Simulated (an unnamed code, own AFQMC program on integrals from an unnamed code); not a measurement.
# BSiH (singlet): quantum Monte Carlo beside coupled cluster at distance Si1–B2 = 2.219 Å, 6-31G

How near does AFQMC come to the top of the ladder for BSiH (singlet)?

The runs use the unnamed code, Gaussian basis, and an in-house AFQMC program on its integrals; all values are calculated; 6-31G, frozen cores.

Plan: Full CI; PBE (unrestricted); CCSD(T) on RHF; r2SCAN (unrestricted); PBE0 (unrestricted); B3LYP (unrestricted); Full CI; wB97M-V (unrestricted); CCSDT(Q) on RHF; B2PLYP (unrestricted); CCSDTQ on RHF; Phaseless AFQMC, CISD trial on RHF; Free-projection AFQMC, CISD trial on RHF; UHF; CCSD(T) on UHF; Full CI; Full CI (triplet); CCSDT(Q) on UHF; CCSDTQ on UHF; Phaseless AFQMC, CISD trial on UHF; Free-projection AFQMC, CISD trial on UHF.

9 further runs of the same task are left out: 9 that didn't finish.

## Step 1: What is computed

The geometry derives from a PBE0/def2-TZVP stationary point (not a proven minimum). One bond is set to the value named and the two fragments are kept rigid.

3 atoms, charge 0, spin multiplicity 1.

Atoms are counted from 1 here; the program's logs count them from 0.

Bond lengths: Si1–H3 1.516 Å.

## Step 2: Full CI

Contents of in.yaml:

```yaml
crystal:
  periodic: [false, false, false]
  atoms:
    - {symbol: Si, position_ang: [0.000000, 0.000000, 0.234378]}
    - {symbol: B, position_ang: [0.000000, 0.000000, -1.984622]}
    - {symbol: H, position_ang: [0.000000, 0.000000, 1.750243]}
basis:
  gaussian: {orbitals: 6-31G}
correlation: {method: fci, electrons: outside_noble_gas}
```

Started as:

```bash
> dft run in.yaml --threads 1 --pin off --events-out ev --progress --plain --max-ram 16896MiB --backend cuda --devices 0, --max-vram 18GiB
```

Log, cut to the lines that bear on the results:

```text
Functional definition: HF
  name "HF"
  cite "Fock, Z. Phys. 61, 126 (1930) doi:10.1007/BF01340294"
  parent pbe
[...]
498 factors; integrals over basis functions are off by at most 1.3e-7 eV
[...]
mean field -8541.48863719 eV, -313.8939177878 hartree, gradient 1.2e-6 eV, S^2 0.000000; 6 other end points of the search recorded, 0 dependent functions left out; unrestricted orbitals would lower it
[...]
6 core orbitals not correlated: weight in the atoms' cores, before any rotation towards them, 1.000 or more for the frozen orbitals, at most 0.000 for the correlated occupied ones
reference -8541.48863719 eV, -313.8939177878 hartree; 4, 4 occupied and 14, 14 virtual orbitals, 498 factors
state -8545.27594217 eV, -314.0330986788 hartree
Total energy: -8545.27594217 eV, -314.0330986788 hartree
```

Wall time 12 s (1 × NVIDIA H100 80GB HBM3 with 1 thread of AMD EPYC 7R13 (Zen 3), shared host); peak host memory 1.5 GiB.

From the report: 2,341,648 determinants, symmetry A1.

## Step 3: PBE (unrestricted)

Changes to in.yaml since step 2:

```diff
@@ -8,2 +8,4 @@
   gaussian: {orbitals: 6-31G}
-correlation: {method: fci, electrons: outside_noble_gas}
+magnetization: {spin_polarized: true, initial_magnetization: 0}
+hamiltonian: {xc: {name: PBE}}
+output: {orbitals: {seedname: orbitals}}
```

Started as:

```bash
> dft run in.yaml --threads 1 --pin off --events-out ev --progress --plain --max-ram 5632MiB --backend cpu
```

Log, cut to the lines that bear on the results:

```text
Functional definition: PBE
  name "PBE"
  cite "Perdew, Burke & Ernzerhof, Phys. Rev. Lett. 77, 3865 (1996) doi:10.1103/PhysRevLett.77.3865"
  parent pbe
[...]
298 factors; integrals over basis functions are off by at most 1.9e-4 eV
[...]
mean field -8557.46784648 eV, -314.4811428983 hartree, gradient 4.6e-5 eV, S^2 1.000001; 15 other end points of the search recorded, 0 dependent functions left out
reference -8557.46787721 eV, -314.4811440274 hartree; 10, 10 occupied and 14, 14 virtual orbitals, 298 factors
Total energy: -8557.46787721 eV, -314.4811440274 hartree
```

It took 2.6 s on 1 thread of AMD EPYC 7R13 (Zen 3), shared host; peak memory 1.5 GiB.

From the report: ⟨S²⟩ of the determinant 1.000 (pure singlet: 0.00). The determinant is far from a pure spin state, so its energy mixes those of several spin states (harmless only where they are near-degenerate, as at dissociation).

## Step 4: CCSD(T) on RHF

Changes to in.yaml since step 3:

```diff
@@ -8,4 +8,3 @@
   gaussian: {orbitals: 6-31G}
-magnetization: {spin_polarized: true, initial_magnetization: 0}
-hamiltonian: {xc: {name: PBE}}
-output: {orbitals: {seedname: orbitals}}
+magnetization: {spin_polarized: false}
+correlation: {method: ccsd_t, electrons: outside_noble_gas, hamiltonian_folder: ham}
```

Started as:

```bash
> dft run in.yaml --threads 1 --pin off --events-out ev --progress --plain --max-ram 16896MiB --backend cuda --devices 0, --max-vram 18GiB
```

Log, cut to the lines that bear on the results:

```text
Functional definition: HF
  name "HF"
  cite "Fock, Z. Phys. 61, 126 (1930) doi:10.1007/BF01340294"
  parent pbe
[...]
298 factors; integrals over basis functions are off by at most 1.9e-4 eV
[...]
mean field -8541.48860815 eV, -313.8939167208 hartree, gradient 1.2e-6 eV, S^2 0.000000; 6 other end points of the search recorded, 0 dependent functions left out; unrestricted orbitals would lower it
[...]
reference -8541.48860815 eV, -313.8939167208 hartree; 4, 4 occupied and 14, 14 virtual orbitals, 298 factors
second order -2.44695169 eV of doubles, -0.00000000 eV of singles
cycle   1  -3.43551153 eV  change    2.1e-3 eV  update   3.6e-3
[...]
cycle  10  -3.43630691 eV  change   -6.8e-6 eV  update   8.2e-6
perturbative correction -0.20192435 eV, -0.0074205831 hartree
Total energy: -8545.12683941 eV, -314.0276192535 hartree
```

Run time: 3.6 s. Hardware: 1 × NVIDIA H100 80GB HBM3 with 1 thread of AMD EPYC 7R13 (Zen 3), shared host; peak host memory 1.5 GiB.

From the report: correlation -3.6382 eV; T1 0.048; largest double amplitude 0.16.

This run also writes the integrals to the folder ham.

## Step 5: r2SCAN (unrestricted)

Changes to in.yaml since step 4:

```diff
@@ -8,3 +8,3 @@
   gaussian: {orbitals: 6-31G}
-magnetization: {spin_polarized: false}
-correlation: {method: ccsd_t, electrons: outside_noble_gas, hamiltonian_folder: ham}
+magnetization: {spin_polarized: true, initial_magnetization: 0}
+hamiltonian: {xc: {name: r2SCAN}}
```

Started as:

```bash
> dft run in.yaml --threads 1 --pin off --events-out ev --progress --plain --max-ram 5632MiB --backend cpu
```

Log, cut to the lines that bear on the results:

```text
Functional definition: r2SCAN
  name "r2SCAN"
  cite "Furness, Kaplan, Ning, Perdew & Sun, J. Phys. Chem. Lett. 11, 8208 (2020) doi:10.1021/acs.jpclett.0c02405"
  cite "Furness, Kaplan, Ning, Perdew & Sun, J. Phys. Chem. Lett. 11, 9248 (2020) doi:10.1021/acs.jpclett.0c03077"
  parent r2scan
[...]
298 factors; integrals over basis functions are off by at most 1.9e-4 eV
[...]
mean field -8561.29101804 eV, -314.6216418614 hartree, gradient 1.2e-5 eV, S^2 1.000002; 12 other end points of the search recorded, 0 dependent functions left out
reference -8561.29102785 eV, -314.6216422222 hartree; 10, 10 occupied and 14, 14 virtual orbitals, 298 factors
Total energy: -8561.29102785 eV, -314.6216422222 hartree
```

Wall time 4.9 s (1 thread of AMD EPYC 7R13 (Zen 3), shared host); peak memory 1.5 GiB.

From the report: ⟨S²⟩ of the determinant 1.000 (pure singlet: 0.00). The determinant is far from a pure spin state, so its energy mixes those of several spin states (harmless only where they are near-degenerate, as at dissociation).

## Step 6: PBE0 (unrestricted)

Changes to in.yaml since step 5:

```diff
@@ -9,2 +9,3 @@
 magnetization: {spin_polarized: true, initial_magnetization: 0}
-hamiltonian: {xc: {name: r2SCAN}}
+hamiltonian: {xc: {name: PBE0}}
+output: {orbitals: {seedname: orbitals}}
```

The command is unchanged.

Log, cut to the lines that bear on the results:

```text
Functional definition: PBE0
  name "PBE0"
  cite "Adamo & Barone, J. Chem. Phys. 110, 6158 (1999) doi:10.1063/1.478522"
  cite "Perdew, Burke & Ernzerhof, Phys. Rev. Lett. 77, 3865 (1996) doi:10.1103/PhysRevLett.77.3865"
  parent pbe
[...]
298 factors; integrals over basis functions are off by at most 1.9e-4 eV
[...]
mean field -8558.08459793 eV, -314.5038080959 hartree, gradient 5.8e-5 eV, S^2 1.000000; 9 other end points of the search recorded, 0 dependent functions left out
reference -8558.08462123 eV, -314.5038089520 hartree; 10, 10 occupied and 14, 14 virtual orbitals, 298 factors
Total energy: -8558.08462123 eV, -314.5038089520 hartree
```

It took 1.9 s on 1 thread of AMD EPYC 7R13 (Zen 3), shared host; peak memory 1.5 GiB.

From the report: ⟨S²⟩ of the determinant 1.000 (pure singlet: 0.00). The determinant is far from a pure spin state, so its energy mixes those of several spin states (harmless only where they are near-degenerate, as at dissociation).

## Step 7: B3LYP (unrestricted)

Changes to in.yaml since step 6:

```diff
@@ -9,3 +9,2 @@
 magnetization: {spin_polarized: true, initial_magnetization: 0}
-hamiltonian: {xc: {name: PBE0}}
-output: {orbitals: {seedname: orbitals}}
+hamiltonian: {xc: {name: B3LYP}}
```

The command is unchanged.

Log, cut to the lines that bear on the results:

```text
Functional definition: B3LYP
  name "B3LYP"
  cite "Stephens, Devlin, Chabalowski & Frisch, J. Phys. Chem. 98, 11623 (1994) doi:10.1021/j100096a001"
  cite "Becke, Phys. Rev. A 38, 3098 (1988) doi:10.1103/PhysRevA.38.3098"
  cite "Lee, Yang & Parr, Phys. Rev. B 37, 785 (1988) doi:10.1103/PhysRevB.37.785"
  cite "Vosko, Wilk & Nusair, Can. J. Phys. 58, 1200 (1980) doi:10.1139/p80-159"
[...]
298 factors; integrals over basis functions are off by at most 1.9e-4 eV
[...]
mean field -8563.15572316 eV, -314.6901685109 hartree, gradient 6.5e-5 eV, S^2 1.000000; 7 other end points of the search recorded, 0 dependent functions left out
reference -8563.15592824 eV, -314.6901760472 hartree; 10, 10 occupied and 14, 14 virtual orbitals, 298 factors
Total energy: -8563.15592824 eV, -314.6901760472 hartree
```

It took 1.9 s on 1 thread of AMD EPYC 7R13 (Zen 3), shared host; peak memory 1.5 GiB.

From the report: ⟨S²⟩ of the determinant 1.000 (pure singlet: 0.00). The determinant is far from a pure spin state, so its energy mixes those of several spin states (harmless only where they are near-degenerate, as at dissociation).

## Step 8: Full CI

Contents of in.yaml:

```yaml
hamiltonian:
  integrals:
    folder: ../ham
correlation: {method: fci}
```

Started as:

```bash
> dft run in.yaml --threads 1 --pin off --events-out ev --progress --plain --max-ram 16896MiB --backend cuda --devices 0, --max-vram 18GiB
```

Log:

```text
Functional definition: HF
  name "HF"
  cite "Fock, Z. Phys. 61, 126 (1930) doi:10.1007/BF01340294"
  parent pbe
  exchange = exact_x
  correlation = 0
reference -8541.48860815 eV, -313.8939167208 hartree; 4, 4 occupied and 14, 14 virtual orbitals, 298 factors
state -8545.27590484 eV, -314.0330973069 hartree
Total energy: -8545.27590484 eV, -314.0330973069 hartree
```

Wall time 11 s (1 × NVIDIA H100 80GB HBM3 with 1 thread of AMD EPYC 7R13 (Zen 3), shared host); peak host memory 1.5 GiB.

From the report: 2,341,648 determinants.

## Step 9: wB97M-V (unrestricted)

Contents of in.yaml:

```yaml
crystal:
  periodic: [false, false, false]
  atoms:
    - {symbol: Si, position_ang: [0.000000, 0.000000, 0.234378]}
    - {symbol: B, position_ang: [0.000000, 0.000000, -1.984622]}
    - {symbol: H, position_ang: [0.000000, 0.000000, 1.750243]}
basis:
  gaussian: {orbitals: 6-31G}
magnetization: {spin_polarized: true, initial_magnetization: 0}
hamiltonian: {xc: {name: wB97M-V}}
output: {orbitals: {seedname: orbitals}}
```

Started as:

```bash
> dft run in.yaml --threads 1 --pin off --events-out ev --progress --plain --max-ram 5632MiB --backend cpu
```

Log, cut to the lines that bear on the results:

```text
Functional definition: wB97M-V
  name "wB97M-V"
  cite "Mardirossian & Head-Gordon, J. Chem. Phys. 144, 214110 (2016) doi:10.1063/1.4952647"
  cite "Becke, J. Chem. Phys. 107, 8554 (1997) doi:10.1063/1.475007"
  cite "Vydrov & Van Voorhis, J. Chem. Phys. 133, 244103 (2010) doi:10.1063/1.3521275"
  # Of w^i u^j: cxij and so on, Table III.
[...]
  gx(w, u) = 1 - cx + cx01*u + cx10*w
[...]
298 factors; integrals over basis functions are off by at most 1.9e-4 eV
116 factors; integrals over basis functions are off by at most 8.7e-6 eV
[...]
mean field -8561.34346066 eV, -314.6235690921 hartree, gradient 2.4e-5 eV, S^2 1.000000; 6 other end points of the search recorded, 0 dependent functions left out
reference -8561.34349289 eV, -314.6235702766 hartree; 10, 10 occupied and 14, 14 virtual orbitals, 298 factors
Total energy: -8561.34349289 eV, -314.6235702766 hartree
```

Wall time 6 s (1 thread of AMD EPYC 7R13 (Zen 3), shared host); peak memory 1.5 GiB.

From the report: ⟨S²⟩ of the determinant 1.000 (pure singlet: 0.00). The determinant is far from a pure spin state, so its energy mixes those of several spin states (harmless only where they are near-degenerate, as at dissociation).

## Step 10: CCSDT(Q) on RHF

Changes to in.yaml since step 9:

```diff
@@ -8,4 +8,3 @@
   gaussian: {orbitals: 6-31G}
-magnetization: {spin_polarized: true, initial_magnetization: 0}
-hamiltonian: {xc: {name: wB97M-V}}
-output: {orbitals: {seedname: orbitals}}
+magnetization: {spin_polarized: false}
+correlation: {method: ccsdt_q, electrons: outside_noble_gas}
```

Started as:

```bash
> dft run in.yaml --threads 1 --pin off --events-out ev --progress --plain --max-ram 16896MiB --backend cuda --devices 0, --max-vram 18GiB
```

Log, cut to the lines that bear on the results:

```text
Functional definition: HF
  name "HF"
  cite "Fock, Z. Phys. 61, 126 (1930) doi:10.1007/BF01340294"
  parent pbe
[...]
498 factors; integrals over basis functions are off by at most 1.3e-7 eV
[...]
mean field -8541.48863719 eV, -313.8939177878 hartree, gradient 1.2e-6 eV, S^2 0.000000; 6 other end points of the search recorded, 0 dependent functions left out; unrestricted orbitals would lower it
[...]
reference -8541.48863719 eV, -313.8939177878 hartree; 4, 4 occupied and 14, 14 virtual orbitals, 498 factors
second order -2.44697634 eV of doubles, -0.00000000 eV of singles
cycle   1  -2.93782453 eV  change   -4.9e-1 eV  update   1.3e-1
[...]
cycle  33  -3.71539855 eV  change   -2.2e-7 eV  update   1.3e-7
perturbative correction -0.04707594 eV, -0.0017300090 hartree
WARN: these amplitudes may be one of several solutions (largest doubles amplitude 0.54, level shift 0.00 eV)
Total energy: -8545.25111168 eV, -314.0321861750 hartree
```

Wall time 4.7 s (1 × NVIDIA H100 80GB HBM3 with 1 thread of AMD EPYC 7R13 (Zen 3), shared host); peak host memory 1.5 GiB.

From the report: correlation -3.7625 eV; T1 0.048; largest double amplitude 0.54. The report flags that the cluster equations may have other roots.

## Step 11: B2PLYP (unrestricted)

Changes to in.yaml since step 10:

```diff
@@ -8,3 +8,4 @@
   gaussian: {orbitals: 6-31G}
-magnetization: {spin_polarized: false}
-correlation: {method: ccsdt_q, electrons: outside_noble_gas}
+magnetization: {spin_polarized: true, initial_magnetization: 0}
+hamiltonian: {xc: {name: B2PLYP}}
+correlation: {electrons: outside_noble_gas}
```

Started as:

```bash
> dft run in.yaml --threads 1 --pin off --events-out ev --progress --plain --max-ram 5632MiB --backend cpu
```

Log, cut to the lines that bear on the results:

```text
Functional definition: B2PLYP
  name "B2PLYP"
  cite "Grimme, J. Chem. Phys. 124, 034108 (2006) doi:10.1063/1.2148954"
  cite "Becke, Phys. Rev. A 38, 3098 (1988) doi:10.1103/PhysRevA.38.3098"
  cite "Lee, Yang & Parr, Phys. Rev. B 37, 785 (1988) doi:10.1103/PhysRevB.37.785"
[...]
298 factors; integrals over basis functions are off by at most 1.9e-4 eV
[...]
mean field -8556.65794622 eV, -314.4513796125 hartree, gradient 1.5e-6 eV, S^2 1.000001; 11 other end points of the search recorded, 0 dependent functions left out
6 core orbitals not correlated: weight in the atoms' cores, before any rotation towards them, 1.000 or more for the frozen orbitals, at most 0.000 for the correlated occupied ones
reference -8556.65807805 eV, -314.4513844573 hartree; 4, 4 occupied and 14, 14 virtual orbitals, 298 factors
second order -3.27493909 eV of doubles, -0.00000000 eV of singles
Total energy: -8557.54231161 eV, -314.4838794410 hartree
```

Run time: 2.1 s. Hardware: 1 thread of AMD EPYC 7R13 (Zen 3), shared host; peak memory 1.5 GiB.

From the report: ⟨S²⟩ of the determinant 1.000 (pure singlet: 0.00). The determinant is far from a pure spin state, so its energy mixes those of several spin states (harmless only where they are near-degenerate, as at dissociation).

## Step 12: CCSDTQ on RHF

Changes to in.yaml since step 11:

```diff
@@ -8,4 +8,3 @@
   gaussian: {orbitals: 6-31G}
-magnetization: {spin_polarized: true, initial_magnetization: 0}
-hamiltonian: {xc: {name: B2PLYP}}
-correlation: {electrons: outside_noble_gas}
+magnetization: {spin_polarized: false}
+correlation: {method: ccsdtq, electrons: outside_noble_gas}
```

Started as:

```bash
> dft run in.yaml --threads 1 --pin off --events-out ev --progress --plain --max-ram 16896MiB --backend cuda --devices 0, --max-vram 18GiB
```

Log, cut to the lines that bear on the results:

```text
Functional definition: HF
  name "HF"
  cite "Fock, Z. Phys. 61, 126 (1930) doi:10.1007/BF01340294"
  parent pbe
[...]
498 factors; integrals over basis functions are off by at most 1.3e-7 eV
[...]
mean field -8541.48863719 eV, -313.8939177878 hartree, gradient 1.2e-6 eV, S^2 0.000000; 6 other end points of the search recorded, 0 dependent functions left out; unrestricted orbitals would lower it
[...]
reference -8541.48863719 eV, -313.8939177878 hartree; 4, 4 occupied and 14, 14 virtual orbitals, 498 factors
second order -2.44697634 eV of doubles, -0.00000000 eV of singles
cycle   1  -2.93782531 eV  change   -4.9e-1 eV  update   1.3e-1
[...]
cycle  35  -3.78227362 eV  change    5.3e-8 eV  update   8.1e-7
WARN: these amplitudes may be one of several solutions (largest doubles amplitude 0.94, level shift 0.00 eV)
Total energy: -8545.27091081 eV, -314.0329137797 hartree
```

Wall time 4.6 s (1 × NVIDIA H100 80GB HBM3 with 1 thread of AMD EPYC 7R13 (Zen 3), shared host); peak host memory 1.5 GiB.

From the report: correlation -3.7823 eV; T1 0.044; largest double amplitude 0.94. The report flags that the cluster equations may have other roots.

## Step 13: Phaseless AFQMC, CISD trial on RHF

It reads the integrals that the CCSD(T) run on this determinant wrote.

Started as:

```bash
> afqmc ham --method phaseless --trial cisd --walkers 4000 --populations 20 --least-time 60 --time-step 0.005 --steps-per-block 50 --equilibration-blocks 28 --max-blocks 4000 --target-error 0.00017 --factor-cut 1e-05 --seed 1066 --release-times 0.24,0.51,0.99,1.62,2.4 --release-step 0.03 --release-every 3 --taylor-order 6
```

Log:

```text
orbitals 18  electrons 4 4  factors 106 of 298
reference energy -313.89391672 Eh
CCSD correlation -0.12628169 Eh in 16 cycles, weight of the determinant in the CISD state 0.8179
energy of the start -314.020194 Eh
 block  time / (1/Eh)  mean weight  energy / Eh
     1     0.250  0.9999  -314.019143
     2     0.500  1.0000  -314.019418
     3     0.750  1.0000  -314.019901
     4     1.000  1.0001  -314.020696
     5     1.250  1.0000  -314.021588
     6     1.500  0.9999  -314.022388
     7     1.750  1.0000  -314.023352
     8     2.000  0.9999  -314.024164
     9     2.250  1.0000  -314.024708
    10     2.500  1.0001  -314.024738
    11     2.750  0.9999  -314.024879
    13     3.250  0.9999  -314.025797
    15     3.750  1.0002  -314.026390
    17     4.250  0.9999  -314.026485
    19     4.750  1.0001  -314.026934
    21     5.250  0.9999  -314.026634
    23     5.750  0.9999  -314.027376
    25     6.250  0.9995  -314.026668
    27     6.750  0.9999  -314.026946
    29     7.250  1.0001  -314.027457
    31     7.750  1.0001  -314.028051
    33     8.250  1.0000  -314.028210
    35     8.750  1.0001  -314.027878
    37     9.250  0.9999  -314.027650
    39     9.750  1.0002  -314.027424
    41    10.250  1.0001  -314.027173
    43    10.750  1.0000  -314.027717
    45    11.250  0.9999  -314.027631
    47    11.750  1.0000  -314.027738
    49    12.250  1.0000  -314.027260
    51    12.750  0.9998  -314.026964
    53    13.250  1.0000  -314.027291
    55    13.750  1.0001  -314.027065
    57    14.250  0.9997  -314.027301
    59    14.750  0.9998  -314.027759
    61    15.250  1.0000  -314.028151
    63    15.750  1.0001  -314.027503
    65    16.250  1.0002  -314.027259
    67    16.750  1.0002  -314.028282
    69    17.250  0.9998  -314.027982
    71    17.750  1.0002  -314.027363
    73    18.250  1.0001  -314.027387
    75    18.750  0.9999  -314.027643
    77    19.250  1.0001  -314.027463
    79    19.750  1.0001  -314.027684
    81    20.250  0.9998  -314.027946
    83    20.750  0.9999  -314.028066
    85    21.250  1.0001  -314.027469
    87    21.750  0.9999  -314.027767
    89    22.250  1.0000  -314.026807
    91    22.750  1.0001  -314.027174
    93    23.250  1.0001  -314.028030
    95    23.750  0.9998  -314.027778
    97    24.250  1.0002  -314.028185
    99    24.750  1.0000  -314.028411
   101    25.250  0.9999  -314.027213
   103    25.750  0.9998  -314.028096
   105    26.250  1.0000  -314.027865
   107    26.750  1.0002  -314.028420
   109    27.250  1.0000  -314.027210
   111    27.750  1.0000  -314.027827
   113    28.250  1.0001  -314.026857
   115    28.750  0.9999  -314.026774
   117    29.250  1.0000  -314.026997
error from the spread of 20 populations
released: time / (1/Eh)  energy / Eh  error  mean overlap
  0.24  -314.028120  0.000122  0.9987
  0.51  -314.028404  0.000084  0.9979
  0.99  -314.028967  0.000095  0.9986
  1.62  -314.029502  0.000180  0.9985
  2.40  -314.029835  0.000147  0.9981
energy -314.027630 +/- 0.000146 Eh
```

Energy -8545.1271 ± 0.0040 eV. Caveats: constraint bias not in the error.

## Step 14: Free-projection AFQMC, CISD trial on RHF (settings varied)

It reads the integrals that the CCSD(T) run on this determinant wrote.

Started as:

```bash
> afqmc ham --method free --trial cisd --walkers 20 --time-step 0.02 --max-blocks 30 --target-error 0.00068 --factor-cut 1e-06 --seed 434 --times 0.0,0.5,1.0,2.0,3.0,4.0 --taylor-order 10
```

Log:

```text
orbitals 18  electrons 4 4  factors 117 of 298
reference energy -313.89391672 Eh
CCSD correlation -0.12628181 Eh in 16 cycles, weight of the determinant in the CISD state 0.8179
repeat  energy at the last time / Eh  error
    10  -314.024532  0.001916
    20  -314.027634  0.001889
    30  -314.027441  0.001428
time / (1/Eh)  energy / Eh  error  mean overlap
  0.00  -314.021473  0.000653  1.2367
  0.50  -314.025251  0.000759  1.2205
  1.00  -314.027428  0.000867  1.2047
  2.00  -314.028523  0.001104  1.2433
  3.00  -314.028807  0.001104  1.2241
  4.00  -314.027441  0.001428  1.2529
energy -314.027441 +/- 0.001428 Eh
```

Energy -8545.1220 ± 0.0389 eV. Caveats: remainder of the start not in the error; error above the target.

[end of part 1 of 2]
